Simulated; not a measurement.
Cr, first-principles data

Cr:
```cif
data_Cr2
_chemical_formula_sum 'Cr2'
_space_group_name_H-M_alt 'P 1'
_space_group_IT_number 1
_cell_length_a 2.95923
_cell_length_b 2.95923
_cell_length_c 2.95923
_cell_angle_alpha 90.000
_cell_angle_beta 90.000
_cell_angle_gamma 90.000
loop_
_space_group_symop_operation_xyz
  'x, y, z'
loop_
_atom_site_label
_atom_site_type_symbol
_atom_site_fract_x
_atom_site_fract_y
_atom_site_fract_z
_atom_site_occupancy
Cr1 Cr 0.00000 0.00000 0.00000 1
Cr2 Cr 0.50000 0.50000 0.50000 1
```
The run started spin-polarised and ended antiferromagnetic, with opposite moments on the two Cr atoms.

Space group Im-3m (No. 229), bcc (W type); conventional cell a = b = c = 2.9592 Å, α = β = γ = 90.00°.

Method: the unnamed program at the r²SCAN level (PAW). Geometry: relaxed at this level of theory. Other levels are named where they apply.

### Cell and energy

| Property | Result |
|---|---|
| Volume per atom | 12.96 Å³ |
| Density | 6.66 g/cm³ |

### Electronic structure

| Property | Value |
|---|---|
| Electronic character | metallic (no gap) |
| Density of states at the Fermi level | 0.10 states/eV per atom (mean over ±0.08 eV) |

### Magnetism

| Property | Result |
|---|---|
| Magnetic order | antiferromagnetic |
| Net moment | 0.00 μB per atom |

### Mechanics

| Quantity | Result |
|---|---|
| Bulk modulus (Birch–Murnaghan fit) | 108 GPa |
| Pressure derivative B′ | 4.8 |
| Mechanical stability | stable (all eigenvalues of C positive) |
| Hill bulk and shear moduli | 105 and 121 GPa |
| Young's modulus | 263 GPa |
| Poisson's ratio | 0.08 |
| Debye temperature from the elastic constants | 590 K |

Measured values beside these (the calculation is for a static lattice, so differences also hold thermal and zero-point effects unless the basis says static lattice):

| quantity | measured | r²SCAN | basis and source |
|---|---|---|---|
| a (Å) | 2.877 | 2.959 | static lattice; 0 K; corrected for temperature and zero-point phonon effects; as given in H. Levämäki, M. P. J. Punkkinen, K. Kokko et al., Physical Review B (2014), arXiv:1402.3671 |
| B₀ (GPa) | 194 | 108 | static lattice; 0 K; corrected for temperature and zero-point phonon effects; sources disagree; as given in H. Levämäki, M. P. J. Punkkinen, K. Kokko et al., Physical Review B (2014), arXiv:1402.3671 |

The cell was relaxed with r²SCAN under the symmetry of its start, as lowered by the spin order. Magnetic state: antiferromagnetic, chosen from 4 collinear starts compared on coarse meshes (ties went to the first, and starts can fall back to one state), not a proven ground state. Textbook magnetic order: a spin-density-wave antiferromagnet. Other orbital occupations within this spin state were not tried. For itinerant 3d metals, meta-GGAs of the SCAN family and hybrids are commonly reported to give too large moments. As this level gives no gap, shear constants depend on the k-mesh and smearing (Fermi–Dirac, 0.1 eV here). Point labels and valley counts follow the cell and symmetry of the run, lower than the named group.

Potentials: the later of the program's two PAW sets.
